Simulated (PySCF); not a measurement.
# CH2F2 (difluoromethane) at HF/3-21G

Aim: the vertical electron affinity of CH2F2 (difluoromethane) at HF/3-21G, from 2 runs. The job is set up through a Python script.

The calculation is run with PySCF 2.14.0.

4 further runs of the same task are left out: 4 set aside as unsound or not needed. Runs told in other sessions of the task aren't counted.

**Measured values to compare with.**

NIST CCCBDB quotes, for the gas: dipole moment 1.97 D.

How close the calculation comes is told below.

### 1 Starting point

The species is CH2F2 (5 atoms), meant as a singlet with charge 0. As SMILES, `FCF`. The shape is that of a PBE0-D4/def2-TZVP optimisation.

Bond lengths: F1–C2 1.351 Å, C2–F3 1.351 Å, C2–H4 1.093 Å, C2–H5 1.094 Å. Angles: F1–C2–F3 108.6°, F1–C2–H4 108.8°, F1–C2–H5 108.8°, F3–C2–H4 108.8°, F3–C2–H5 108.8°, H4–C2–H5 113.0°.

### 2 The energy at HF/3-21G

job.py

```python
# FCF
from pyscf import gto

mol = gto.M(
    atom=[
    ('F', (-1.073300, 0.191200, 0.698300)),
    ('C', (0.010100, -0.016900, -0.082300)),
    ('F', (1.090500, -0.179200, 0.713200)),
    ('H', (-0.142700, -0.932900, -0.659500)),
    ('H', (0.165300, 0.864200, -0.711100)),
],
    basis='3-21g',
    max_memory=1860,
    verbose=3,
    spin=0,
)

myscf = mol.RHF()
myscf.conv_tol = 1e-10
myscf.kernel()
if not myscf.converged:
    myscf = myscf.newton().run(myscf.mo_coeff, myscf.mo_occ)

e_tot = myscf.e_tot
print('E = %.10f Eh' % e_tot)
```

Run with:

```console
$ OMP_NUM_THREADS=1 python job.py
```

What it wrote:

```text
converged SCF energy = -236.607676563775
E = -236.6076765638 Eh
```

Run time: 0.44 s. Hardware: 1 thread of AMD EPYC 9R45 (Zen 5), shared host; peak memory 0.12 GiB.

### 3 The doublet anion

calc.py

```python
from pyscf import gto, scf

molecule = gto.M(
    atom='''
F     -2.028243     0.361316     1.319596
C      0.019086    -0.031936    -0.155524
F      2.060746    -0.338639     1.347753
H     -0.269664    -1.762926    -1.246274
H      0.312372     1.633101    -1.343784
''',
    charge=-1,
    spin=1,
    max_memory=1860,
    basis='3-21g',
    verbose=4,
    unit='bohr',
)

calc0 = scf.UHF(molecule)
calc0.conv_tol = 1e-10
calc0.kernel()
if not calc0.converged:
    calc0 = calc0.newton().run(calc0.mo_coeff, calc0.mo_occ)

e_final = calc0.e_tot
print('E(%s) = %.9f' % ('HF', e_final))
```

Run with:

```console
$ OMP_NUM_THREADS=1 python calc.py
```

What it wrote:

```text
PySCF version 2.14.0

[INPUT] num. atoms = 5
[INPUT] num. electrons = 27
[INPUT] charge = -1
[INPUT] spin (= nelec alpha-beta = 2S) = 1
[INPUT] symmetry False subgroup None
[INPUT] Mole.unit = bohr
[INPUT] Symbol           X                Y                Z      unit          X                Y                Z       unit  Magmom
[INPUT]  1 F     -1.073299973808   0.191200193141   0.698300130821 AA   -2.028243000000   0.361316000000   1.319596000000 Bohr   0.0
[INPUT]  2 C      0.010099876248  -0.016899803408  -0.082299756551 AA    0.019086000000  -0.031936000000  -0.155524000000 Bohr   0.0
[INPUT]  3 F      1.090499820695  -0.179200041529   0.713200173549 AA    2.060746000000  -0.338639000000   1.347753000000 Bohr   0.0
[INPUT]  4 H     -0.142700043406  -0.932900263738  -0.659499799362 AA   -0.269664000000  -1.762926000000  -1.246274000000 Bohr   0.0
[INPUT]  5 H      0.165300143730   0.864199832331  -0.711099869199 AA    0.312372000000   1.633101000000  -1.343784000000 Bohr   0.0

nuclear repulsion = 77.4682153341307
number of shells = 19
number of NR pGTOs = 51
number of NR cGTOs = 31
basis = 3-21g
ecp = {}

******** <class 'pyscf.scf.uhf.UHF'> ********
method = UHF
initial guess = minao
damping factor = 0
level_shift factor = 0
DIIS = <class 'pyscf.scf.diis.CDIIS'>
diis_start_cycle = 1
diis_space = 8
diis_damp = 0
SCF conv_tol = 1e-10
SCF conv_tol_grad = None
SCF max_cycles = 50
direct_scf = True
direct_scf_tol = 1e-13
number electrons alpha = 14  beta = 13
Set gradient conv threshold to 1e-05
init E= -236.721202874089
[... the frontier-level lines of each cycle are left out ...]

cycle= 1 E= -236.293220085725  delta_E= 0.428  |g|= 0.392  |ddm|= 7.64
cycle= 2 E= -236.339233730294  delta_E= -0.046  |g|= 0.201  |ddm|= 0.714
cycle= 3 E= -236.351771630946  delta_E= -0.0125  |g|= 0.0294  |ddm|= 0.235
cycle= 4 E= -236.353084532919  delta_E= -0.00131  |g|= 0.0111  |ddm|= 0.198
cycle= 5 E= -236.353412867243  delta_E= -0.000328  |g|= 0.00564  |ddm|= 0.159
cycle= 6 E= -236.353536798192  delta_E= -0.000124  |g|= 0.00199  |ddm|= 0.135
cycle= 7 E= -236.35355461997  delta_E= -1.78e-05  |g|= 0.000553  |ddm|= 0.0658
cycle= 8 E= -236.35355560469  delta_E= -9.85e-07  |g|= 0.000214  |ddm|= 0.013
cycle= 9 E= -236.353555723208  delta_E= -1.19e-07  |g|= 6.04e-05  |ddm|= 0.00322
cycle= 10 E= -236.353555730875  delta_E= -7.67e-09  |g|= 1.42e-05  |ddm|= 0.0006
cycle= 11 E= -236.353555731203  delta_E= -3.28e-10  |g|= 3.7e-06  |ddm|= 0.000127
cycle= 12 E= -236.353555731245  delta_E= -4.18e-11  |g|= 2.58e-06  |ddm|= 6.41e-05
Extra cycle  E= -236.353555731266  delta_E= -2.13e-11  |g|= 2.16e-06  |ddm|= 4.35e-05
converged SCF energy = -236.353555731266  <S^2> = 0.76375473  2S+1 = 2.0137078
E(HF) = -236.353555731
```

Run time: 0.36 s. Hardware: 1 thread of AMD EPYC 9R45 (Zen 5), shared host; peak memory 0.1 GiB.

### 4 Summary of results

Level: HF/3-21G.

| quantity | value |
| --- | --- |
| singlet CH2F2: total energy | -236.60768 Eh |
| singlet CH2F2: dipole moment | 2.39 D |
| singlet CH2F2: HOMO energy | -14.18 eV |
| singlet CH2F2: LUMO energy | 7.39 eV |
| singlet CH2F2: HOMO–LUMO gap | 21.57 eV |
| doublet anion: total energy | -236.35356 Eh |
| doublet anion: HOMO energy (highest over α and β) | 6.42 eV |
| doublet anion: LUMO energy (lowest over α and β) | 15.52 eV |
| doublet anion: ⟨S²⟩ | 0.764 |
| vertical electron affinity (to the doublet anion) | -6.915 eV |

In words: The anion lies 6.91 eV (159 kcal/mol) above the neutral: the electron isn't bound at this level, and such a value depends on the basis. Without diffuse functions anions come out too high. Hartree–Fock misses the correlation that binds many anions. Mulliken charges (singlet CH2F2) run from -0.41 on F1 to +0.43 on C2; they depend strongly on the basis. At HF/3-21G: Experiment gives 1.97 D for the dipole moment (NIST CCCBDB), so the computed value is 0.42 D (21 %) too high. Mulliken charges (doublet anion) run from -0.48 on F1 to +0.58 on C2. The HOMO (doublet anion) lies at positive energy, 6.42 eV: the electron is unbound at this level or held by a compact basis; values depend on the basis.
